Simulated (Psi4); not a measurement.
# B3LYP/6-31G(d) (spherical functions) run of C2H3FO (acetyl fluoride)

Aim: the energy change on altering one bond length of C2H3FO (acetyl fluoride) at B3LYP/6-31G* (spherical functions), from 2 runs. 

The results are computed with Psi4 1.11.

**The experiment to reproduce.**

From NIST CCCBDB, for the gas: dipole moment 2.96 D.

The results are compared with them further down.

### Step 1. The structure to begin with

C2H3FO: 7 atoms, total charge 0, spin state singlet. As SMILES, `CC(=O)F`. The coordinates come from a PBE0-D4/def2-TZVP relaxation.

Bond lengths: C1–C2 1.488 Å, C2–O3 1.179 Å, C2–F4 1.351 Å, C1–H5 1.087 Å, C1–H6 1.092 Å, C1–H7 1.092 Å. Angles: C1–C2–O3 129.2°, C1–C2–F4 110.5°, O3–C2–F4 120.2°, C2–C1–H5 109.9°, C2–C1–H6 109.4°, C2–C1–H7 109.4°, H5–C1–H6 110.4°, H5–C1–H7 110.4°, H6–C1–H7 107.3°.

### Step 2. Energy and forces at B3LYP/6-31G(d) (spherical functions)

Input file run_ase.py:

```python
import numpy as np
from ase.calculators.psi4 import Psi4
from ase import Atoms

mol = Atoms(['C', 'C', 'O', 'F', 'H', 'H', 'H'], positions=[
    [0.485310, 0.015050, 0.443640],
    [-0.694890, -0.034350, -0.460580],
    [-1.835410, -0.165690, -0.191770],
    [-0.310690, 0.097630, -1.749400],
    [0.165320, -0.091900, 1.476660],
    [1.180650, -0.783140, 0.176830],
    [1.009710, 0.962410, 0.304610],
])
calc = Psi4(atoms=mol, method='b3lyp', basis='6-31G*', memory='1600MB', num_threads=1, charge=0, multiplicity=1, label='calc')
calc.psi4.set_options({'puream': True, 'e_convergence': 1e-09, 'd_convergence': 1e-08, 'scf_type': 'pk', 'dft_radial_points': 99, 'dft_spherical_points': 590})
mol.calc = calc

forces = mol.get_forces()
print(f'energy: {mol.get_potential_energy():.6f} eV')
print('forces / eV A^-1')
print(np.round(forces, 5))
```

Launch:

```sh
$ python run_ase.py
```

calc.dat:

```text
[...]
  Running in c1 symmetry.
[...]
  Nuclear repulsion =  119.233300920272825
[...]
  Multiplicity = 1
[...]
  Nalpha       = 16
  Nbeta        = 16
[...]
    Number of basis functions: 62
[...]
   @RKS iter   1:  -252.86640223351748   -2.35751e-01   1.16301e-02 ADIIS/DIIS
[...]
   @RKS iter  11:  -253.08787686768341   -3.24007e-12   9.52438e-09 DIIS
[...]
    Orbital Energies [Eh]
    ---------------------
    Doubly Occupied:
       1A    -24.710116     2A    -19.161294     3A    -10.349697
       4A    -10.207702     5A     -1.237503     6A     -1.073834
       7A     -0.777488     8A     -0.605344     9A     -0.515948
      10A     -0.504611    11A     -0.489574    12A     -0.434047
      13A     -0.426821    14A     -0.389781    15A     -0.367801
      16A     -0.304501
[...]
  @RKS Final Energy:  -253.08787686768341
   => Energetics <=
    Nuclear Repulsion Energy =            119.2333009202728249
    One-Electron Energy =                -583.5016871413141644
    Two-Electron Energy =                 236.2897190876265938
    DFT Exchange-Correlation Energy =     -25.1092097342686635
    Empirical Dispersion Energy =           0.0000000000000000
    VV10 Nonlocal Energy =                  0.0000000000000000
    Total Energy =                       -253.0878768676834056
[...]
 Multipole Moments:
 ------------------------------------------------------------------------------------
     Multipole            Electronic (a.u.)      Nuclear  (a.u.)        Total (a.u.)
 ------------------------------------------------------------------------------------
 L = 1.  Multiply by 2.5417464519 to convert [e a0] to [Debye]
 Dipole X            :         -2.5712257            3.5622939            0.9910682
 Dipole Y            :          0.0471093            0.0173810            0.0644902
 Dipole Z            :         -4.0838113            4.5284685            0.4446572
 Magnitude           :                                                    1.0881613
[...]
  -Total Gradient:
     Atom            X                  Y                   Z
    ------   -----------------  -----------------  -----------------
       1       -0.003591911800    -0.000165001113    -0.002590344308
       2       -0.012530706664    -0.001502445974     0.003660750248
       3        0.023749177915     0.002861467812    -0.007289611930
       4       -0.004036217102    -0.001063420883     0.009155127479
       5       -0.000017912064     0.000179031052    -0.002459987540
       6       -0.001959806450     0.001569875827    -0.000119369862
       7       -0.001616673734    -0.001878834870    -0.000371035225
[...]
```

The script printed:

```text
energy: -6886.871916 eV
forces / eV A^-1
[[ 1.84700e-01  8.48000e-03  1.33200e-01]
 [ 6.44350e-01  7.72600e-02 -1.88240e-01]
 [-1.22123e+00 -1.47140e-01  3.74850e-01]
 [ 2.07550e-01  5.46800e-02 -4.70780e-01]
 [ 9.20000e-04 -9.21000e-03  1.26500e-01]
 [ 1.00780e-01 -8.07300e-02  6.14000e-03]
 [ 8.31300e-02  9.66100e-02  1.90800e-02]]
```

Wall time 8.7 s (1 thread of Intel Xeon 6975P-C (Granite Rapids), shared host); peak memory 0.91 GiB.

### Step 3. The distorted shape: a single-point energy at B3LYP/6-31G(d) (spherical functions)

Input file input.dat:

```
memory 1600 mb

molecule molecule1 {
  0 1
  C
  C 1 R2
  O 2 R3 1 A3
  F 2 R4 3 A4 1 D4
  H 1 R5 2 A5 3 D5
  H 1 R6 5 A6 2 D6
  H 1 R7 5 A7 6 D7

  R2 = 1.487591
  R3 = 1.179108
  A3 = 129.23661
  R4 = 1.351327
  A4 = 120.21988
  D4 = -179.99686
  R5 = 1.086721
  A5 = 109.93339
  D5 = 0.00208
  R6 = 1.4192
  A6 = 110.35991
  D6 = -120.7854
  R7 = 1.091703
  A7 = 110.35909
  D7 = -118.42866
  symmetry c1
}

set {
  basis                6-31G*
  reference            rks
  puream               true
  e_convergence        1e-09
  d_convergence        1e-08
  scf_type             pk
  dft_radial_points    99
  dft_spherical_points 590
}

E, wfn = energy('b3lyp', return_wfn=True)
oeprop(wfn, 'DIPOLE', 'QUADRUPOLE', 'MAYER_INDICES', title='B3LYP')
```

Launch:

```sh
$ psi4 -i input.dat -o output.dat -n 1
```

output.dat:

```text
[...]
  Running in c1 symmetry.
[...]
  Nuclear repulsion =  118.113732887502891
[...]
  Multiplicity = 1
[...]
  Nalpha       = 16
  Nbeta        = 16
[...]
    Number of basis functions: 62
[...]
   @RKS iter   1:  -252.82379029459585   -3.02821e-01   1.15314e-02 DIIS/ADIIS
[...]
   @RKS iter  12:  -253.05129310304960   -9.09495e-13   3.76364e-09 DIIS
[...]
    Orbital Energies [Eh]
    ---------------------
    Doubly Occupied:
       1A    -24.709889     2A    -19.163845     3A    -10.352109
       4A    -10.235416     5A     -1.237430     6A     -1.076013
       7A     -0.767196     8A     -0.603499     9A     -0.513720
      10A     -0.498124    11A     -0.489957    12A     -0.434941
      13A     -0.396061    14A     -0.390017    15A     -0.364166
      16A     -0.305942
[...]
  @RKS Final Energy:  -253.05129310304960
   => Energetics <=
    Nuclear Repulsion Energy =            118.1137328875028913
    One-Electron Energy =                -581.2763584951471785
    Two-Electron Energy =                 235.1461156081405193
    DFT Exchange-Correlation Energy =     -25.0347831035458768
    Empirical Dispersion Energy =           0.0000000000000000
    VV10 Nonlocal Energy =                  0.0000000000000000
    Total Energy =                       -253.0512931030496020
[...]
 Multipole Moments:
 ------------------------------------------------------------------------------------
     Multipole            Electronic (a.u.)      Nuclear  (a.u.)        Total (a.u.)
 ------------------------------------------------------------------------------------
 L = 1.  Multiply by 2.5417464519 to convert [e a0] to [Debye]
 Dipole X            :          0.2844732           -0.2393366            0.0451366
 Dipole Y            :          1.5133600           -1.2922794            0.2210807
 Dipole Z            :          4.6451262           -5.6781308           -1.0330047
 Magnitude           :                                                    1.0573612
 L = 2.  Multiply by 1.3450342976 to convert [e a0^2] to [Debye ang]
 Quadrupole XX       :        -22.9556153            7.4207049          -15.5349104
 Quadrupole XY       :          0.9133334           -1.0222095           -0.1088761
[...]
```

Wall time 7.5 s (1 thread of Intel Xeon 6975P-C (Granite Rapids), shared host); peak memory 0.89 GiB.

### Step 4. Outcome

At B3LYP/6-31G* (spherical functions):

| quantity | value |
| --- | --- |
| first shape: total energy | -253.08788 Eh |
| first shape: dipole moment | 2.77 D |
| first shape: HOMO energy | -8.29 eV |
| first shape: LUMO energy | -0.23 eV |
| first shape: HOMO–LUMO gap | 8.06 eV |
| first shape: largest force on an atom | 1.286 eV/Å |
| distorted shape: total energy | -253.05129 Eh |
| distorted shape: dipole moment | 2.69 D |
| distorted shape: HOMO energy | -8.33 eV |
| distorted shape: LUMO energy | -0.78 eV |
| distorted shape: HOMO–LUMO gap | 7.55 eV |
| energy change with the C1–H6 bond stretched from 1.092 to 1.419 Å | 0.995 eV |

**Reading.** With the C1–H6 bond stretched from 1.092 to 1.419 Å the energy rises by 1.00 eV (23.0 kcal/mol). The first shape isn't relaxed at this level, so the change isn't measured from a minimum. The largest force (first shape) is 1.29 eV/Å: the shape isn't a stationary point for this species at this level. Experiment gives 2.96 D for the dipole moment (NIST CCCBDB), so the computed value is 0.19 D (7 %) too low.
